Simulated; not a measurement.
Au, first-principles data

Au:
```xyz
1
Lattice="0.0000 2.0408 2.0408 2.0408 0.0000 2.0408 2.0408 2.0408 0.0000" Properties=species:S:1:pos:R:3 pbc="T T T"
Au     0.0000     0.0000     0.0000
```

Space group Fm-3m (No. 225), fcc (Cu type); conventional cell a = b = c = 4.082 Å, α = β = γ = 90.00°.

Method: PBEsol in a plane-wave PAW code. Structure relaxed to zero pressure with the same functional. Other levels are named where they apply.

Cell and energy:

```yaml
volume_per_atom: 17.00 Å³
density: 19.24 g/cm³
```

Electronic structure:

```yaml
electronic_character: metallic (no gap)
Density of states at the Fermi level: 0.28 states/eV per atom (mean over ±0.08 eV)
Gap with spin–orbit coupling: none (metallic)
```

Mechanics:

```yaml
Bulk modulus (Birch–Murnaghan fit): 174 GPa
Pressure derivative B′: 5.8
Elastic constants (relaxed ions, GPa): C11 = 194, C12 = 167, C44 = 35.7
mechanical_stability: stable (all eigenvalues of C positive)
hill_bulk_and_shear_moduli: 176 and 24.3 GPa
Young's modulus: 69.6 GPa
Poisson's ratio: 0.43
debye_temperature_from_the_elastic_constants: 148 K
```

Phonons:

```yaml
dynamical_stability_on_the_path: stable (no imaginary branch)
zero_point_energy: 16.7 meV/atom
Vibrational entropy at 300 K: 48.2 J/(K·mol of atoms)
```

Measured values beside these (the calculation is for a static lattice, so differences also hold thermal and zero-point effects unless the basis says static lattice):

| quantity | measured | PBEsol | basis and source |
|---|---|---|---|
| a (Å) | 4.062 | 4.082 | static lattice; 0 K; static lattice: zero-point anharmonic expansion removed; as given in Daniel Mejia-Rodriguez, S. B. Trickey, Physical review. B. (2018), arXiv:1807.09216 |
| B₀ (GPa) | 182 | 174 | static lattice; 0 K; 0 K value with the zero-point phonon effect removed; as given in Daniel Mejia-Rodriguez, S. B. Trickey, Physical review. B. (2018), arXiv:1807.09216 |
| C11 (GPa) | 202 | 194 | 0 K or low temperature; 0 K; extrapolated to 0 K; zero-point effects included; as given in Cristiano Malica, Andrea Dal Corso, Journal of Physics Condensed Matter (2021), arXiv:2109.00459 |
| C12 (GPa) | 170 | 167 | 0 K or low temperature; 0 K; extrapolated to 0 K; zero-point effects included; as given in Cristiano Malica, Andrea Dal Corso, Journal of Physics Condensed Matter (2021), arXiv:2109.00459 |
| C44 (GPa) | 45.4 | 35.7 | 0 K or low temperature; 0 K; extrapolated to 0 K; zero-point effects included; as given in Cristiano Malica, Andrea Dal Corso, Journal of Physics Condensed Matter (2021), arXiv:2109.00459 |

The PBEsol relaxation kept the symmetry of its start. As this level gives no gap, shear constants depend on the k-mesh and smearing (Fermi–Dirac, 0.1 eV here). As this level gives no gap, phonon frequencies hold no LO–TO term and depend on the k-mesh and smearing (Fermi–Dirac, 0.1 eV here). Scalar-relativistic: spin–orbit coupling is off unless named, which matters more the heavier the elements.

Potentials: the earlier of the program's two PAW sets. The files were generated under PBE; for other functionals the program regenerates the frozen cores, and for LDA and PBEsol the local potential too.
